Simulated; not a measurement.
## Data sheet: Ag$_{2}$O (DFT)

Ag₂O:
```cif
data_Ag4O2
_chemical_formula_sum 'Ag4 O2'
_space_group_name_H-M_alt 'Pn-3m :1'
_space_group_IT_number 224
_space_group_name_Hall 'P 4n 2 3 -1n'
_cell_length_a 4.63686
_cell_length_b 4.63686
_cell_length_c 4.63686
_cell_angle_alpha 90.000
_cell_angle_beta 90.000
_cell_angle_gamma 90.000
loop_
_atom_site_label
_atom_site_type_symbol
_atom_site_symmetry_multiplicity
_atom_site_Wyckoff_symbol
_atom_site_fract_x
_atom_site_fract_y
_atom_site_fract_z
_atom_site_occupancy
Ag1 Ag 4 c 0.75000 0.75000 0.75000 1
O1 O 2 a 0.00000 0.00000 0.00000 1
```

Space group Pn-3m (No. 224); conventional cell a = b = c = 4.6369 Å, α = β = γ = 90.00°.

Method: DFT-LDA with PAW potentials. The cell and atoms are relaxed at this level. Other levels are named where they apply.

Cell and energy:

```yaml
volume_per_atom: 16.62 Å³
density: 7.72 g/cm³
Formation energy from the elements (no fitted shifts): -0.033 eV/atom
```

Electronic structure:

```yaml
band_gap: 0.11 eV (direct)
valence_band_maximum: at Γ
conduction_band_minimum: at Γ
electron_effective_mass: 0.59 mₑ (isotropic)
Hole effective mass, band 1 of 3 at the edge: 1.9 along [100], 1.9 along [110], 1.7 along [111] (mₑ)
Hole effective mass, band 2 of 3 at the edge: 1.9 along [100], 0.45 along [110], 0.27 along [111] (mₑ)
Hole effective mass, band 3 of 3 at the edge: 0.14 along [100], 0.19 along [110], 0.27 along [111] (mₑ)
```

Mechanics:

```yaml
Bulk modulus (Birch–Murnaghan fit): 103 GPa
Pressure derivative B′: 5.2
Elastic constants (relaxed ions, GPa): C11 = 104, C12 = 103, C44 = -4.1
mechanical_stability: unstable (C has a negative eigenvalue)
```

Phonons:

```yaml
Highest zone-centre frequency (without LO–TO term): 599 cm⁻¹
zone_centre_stability: no imaginary mode at Γ
```

Measured values beside these (the calculation is for a static lattice, so differences also hold thermal and zero-point effects unless the basis says static lattice):

| quantity | measured | LDA | basis and source |
|---|---|---|---|
| gap (eV) | 1.20 | 0.11 (no spin–orbit coupling) | photoconductivity; temperature not stated; as given in Jiangang He, Cesare Franchini, Journal of Physics Condensed Matter (2017), arXiv:1706.08159 |
| a (Å) | 4.745 | 4.637 | 0 K or low temperature; 15 K; as given in M. K. Gupta, R. Mittal, S. L. Chaplot et al., Journal of Applied Physics (2014), arXiv:1311.4701 |
| ΔH_f (eV/atom) | -0.11 | -0.03 | room temperature; 298 K; as given in arXiv:1811.08952 |

The cell was relaxed with LDA under the symmetry of its start. No spin polarisation was allowed. The references are the lowest solids computed at this level, not always the standard phases (solids in place of the gases). Spin–orbit coupling is left out wherever it is not named.

Potentials: the later of the program's two PAW sets.
